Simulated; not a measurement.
# AlSiH4 (doublet): one geometry, many settings at distance Al1–H4 along a hydrogen transfer = 1.701 Å

Aim: run AlSiH4 (doublet) at one geometry under a spread of methods and options, and see what each costs and gives.

Computed with an electronic-structure code, Gaussian basis. Level: the settings change from run to run.

7 further runs of the same task are left out: 7 that didn't finish.

**1. The geometry**

The geometry derives from fragments relaxed apart (PBE0/def2-TZVP) and kept rigid, so it is no stationary point. A hydrogen atom is moved between rigid fragments.

6 atoms, charge 0, spin multiplicity 2.

Atoms are counted from 1 here; the program's logs count them from 0.

Bond lengths: Al1–H2 1.586 Å, Al1–H3 1.586 Å, Al1–H4 1.701 Å, Si5–H6 1.532 Å. Angles: H2–Al1–H3 120.0°, H2–Al1–H4 120.0°, H3–Al1–H4 120.0°.

**2. CCSD on ROHF/STO-3G**

The input, in.yaml:

```yaml
crystal:
  periodic: [false, false, false]
  atoms:
    - {symbol: Al, position_ang: [-1.894176, 0.025233, 0.000000]}
    - {symbol: H, position_ang: [-2.687099, 1.398618, 0.000000]}
    - {symbol: H, position_ang: [-2.687100, -1.348151, 0.000000]}
    - {symbol: H, position_ang: [-0.193176, 0.025233, 0.000000]}
    - {symbol: Si, position_ang: [1.935824, 0.025233, 0.000000]}
    - {symbol: H, position_ang: [2.332258, -1.454280, 0.000000]}
basis:
  gaussian: {orbitals: STO-3G}
magnetization: {spin_polarized: false, initial_magnetization: 1}
correlation: {method: ccsd, electrons: outside_noble_gas}
scf: {lower_state_search: off}
```

Run with:

```console
$ dft run in.yaml --threads 1 --pin off --events-out ev --progress --plain --max-ram 2393MiB
```

Standard output (excerpt; [...] marks lines left out):

```text
Functional definition: HF
  name "HF"
  cite "Fock, Z. Phys. 61, 126 (1930) doi:10.1007/BF01340294"
  parent pbe
[...]
234 factors; integrals over basis functions are off by at most 2.5e-5 eV
[...]
mean field -14333.88030434 eV, -526.7603853316 hartree, gradient 7.8e-7 eV, S^2 0.750000; 0 other end points of the search recorded, 0 dependent functions left out
10 core orbitals not correlated: weight in the atoms' cores, before any rotation towards them, 0.999 or more for the frozen orbitals, at most 0.000 for the correlated occupied ones
reference -14333.88030434 eV, -526.7603853316 hartree; 6, 5 occupied and 6, 7 virtual orbitals, 234 factors
second order -1.62510165 eV of doubles, -0.01302293 eV of singles
cycle   1  -2.16952927 eV  change   -5.3e-1 eV  update   6.9e-2
[...]
cycle  11  -2.49849614 eV  change    8.3e-6 eV  update   1.0e-5
Total energy: -14336.37880048 eV, -526.8522033712 hartree
Checks for a lower state left out: stability, starts, cluster_reference, orbital_swaps, neighbouring_geometries, increment
```

Run time: 0.21 s. Hardware: 1 thread of Arm Neoverse V1, shared host.

From the report: correlation -2.4985 eV; T1 0.011; largest double amplitude 0.09.

**3. CISD/STO-3G**

in.yaml: that of step 2 with these lines changed.

```diff
@@ -12,3 +12,4 @@
 magnetization: {spin_polarized: false, initial_magnetization: 1}
-correlation: {method: ccsd, electrons: outside_noble_gas}
-scf: {lower_state_search: off}
+correlation: {active_space: {ras: {orbitals: [5, 1, 6], electrons: 11, max_holes: 2, max_particles: 2}, fixed_orbitals: true}}
+accuracy: high
+output: {forces: true}
```

Launched as before.

Standard output (excerpt; [...] marks lines left out):

```text
Functional definition: HF
  name "HF"
  cite "Fock, Z. Phys. 61, 126 (1930) doi:10.1007/BF01340294"
  parent pbe
[...]
358 factors; integrals over basis functions are off by at most 1.2e-8 eV
[...]
mean field -14333.88039688 eV, -526.7603887324 hartree, gradient 1.4e-8 eV, S^2 0.750000; 6 other end points of the search recorded, 0 dependent functions left out
reference -14333.88039688 eV, -526.7603887324 hartree; 16, 15 occupied and 6, 7 virtual orbitals, 358 factors
state -14336.24274064 eV, -526.8472032641 hartree
[...]
Total energy: -14336.24274064 eV, -526.8472032641 hartree
Atom 0 at    -1.894176     0.025233     0.000000 Å, force     0.996156    -0.033489     0.000000 eV/Å
Atom 1 at    -2.687099     1.398618     0.000000 Å, force     0.966835    -1.487041    -0.000000 eV/Å
Atom 2 at    -2.687100    -1.348151     0.000000 Å, force     0.960514     1.481727    -0.000000 eV/Å
Atom 3 at    -0.193176     0.025233     0.000000 Å, force    -2.838035    -0.169397    -0.000000 eV/Å
Atom 4 at     1.935824     0.025233     0.000000 Å, force     0.399104    -0.326928    -0.000000 eV/Å
Atom 5 at     2.332258    -1.454280     0.000000 Å, force    -0.484574     0.535128    -0.000000 eV/Å
Dipole moment:    -0.301394     0.042307    -0.000000 e Å
```

Wall time 0.63 s (1 thread of Arm Neoverse V1, shared host).

From the report: 1,547 determinants.

**4. CCSD/def2-SVP**

in.yaml: that of step 3 with these lines changed.

```diff
@@ -10,6 +10,7 @@
 basis:
-  gaussian: {orbitals: STO-3G}
-magnetization: {spin_polarized: false, initial_magnetization: 1}
-correlation: {active_space: {ras: {orbitals: [5, 1, 6], electrons: 11, max_holes: 2, max_particles: 2}, fixed_orbitals: true}}
+  gaussian: {orbitals: def2-SVP, fitting: {mean_field: def2-universal-jkfit}}
+magnetization: {spin_polarized: true, initial_magnetization: 1}
+hamiltonian: {xc: {name: B3LYP}}
+correlation: {method: ccsd, electrons: outside_noble_gas, diis_vectors: 1}
 accuracy: high
-output: {forces: true}
+scf: {omitted_lower_state_checks: [cluster_reference]}
```

The command is unchanged.

Standard output (excerpt; [...] marks lines left out):

```text
Functional definition: B3LYP
  name "B3LYP"
  cite "Stephens, Devlin, Chabalowski & Frisch, J. Phys. Chem. 98, 11623 (1994) doi:10.1021/j100096a001"
  cite "Becke, Phys. Rev. A 38, 3098 (1988) doi:10.1103/PhysRevA.38.3098"
  cite "Lee, Yang & Parr, Phys. Rev. B 37, 785 (1988) doi:10.1103/PhysRevB.37.785"
  cite "Vosko, Wilk & Nusair, Can. J. Phys. 58, 1200 (1980) doi:10.1139/p80-159"
[...]
328 factors; integrals over basis functions are off by at most 4.1e-1 eV
[...]
mean field -14532.67729179 eV, -534.0660398710 hartree, gradient 4.6e-8 eV, S^2 0.754042; 3 other end points of the search recorded, 0 dependent functions left out
10 core orbitals not correlated: weight in the atoms' cores, before any rotation towards them, 1.000 or more for the frozen orbitals, at most 0.000 for the correlated occupied ones
reference -14500.22258968 eV, -532.8733515668 hartree; 6, 5 occupied and 40, 41 virtual orbitals, 328 factors
second order -4.18252486 eV of doubles, -0.23550807 eV of singles
cycle   1  -5.17546011 eV  change   -7.6e-1 eV  update   7.0e-2
[...]
cycle  62  -5.49522613 eV  change   5.3e-11 eV  update   1.1e-9
Total energy: -14505.71781581 eV, -533.0752974024 hartree
Checks for a lower state left out: cluster_reference
```

Wall time 7 s (1 thread of Arm Neoverse V1, shared host).

From the report: ⟨S²⟩ of the determinant 0.754 (pure doublet: 0.75); correlation -5.4952 eV; T1 0.026; largest double amplitude 0.07. The orbitals are Kohn-Sham ones, so correlation energy and T1 don't compare with those on Hartree-Fock orbitals.

**5. All runs side by side**

| level | correlated | functions | energy (eV) | time |
| --- | --- | --- | --- | --- |
| CCSD on ROHF/STO-3G | outside noble gas | 22 | -14336.3788 | 0.21 s |
| CISD/STO-3G | outside noble gas | 22 | -14336.2427 | 0.63 s |
| CCSD/def2-SVP (on B3LYP orbitals) | outside noble gas | 56 | -14505.7178 | 7 s |

**6. What came out**

| quantity | value |
| --- | --- |
| runs | 3 |
| quickest | CCSD on ROHF/STO-3G, 0.21 s |
| slowest | CCSD/def2-SVP (on B3LYP orbitals), 7 s |

Total energies in different bases, with other cores or another treatment of relativity can't be set against each other. CCSD/def2-SVP (on B3LYP orbitals) took 33 times as long as CCSD on ROHF/STO-3G; the jobs differ in more than the method.
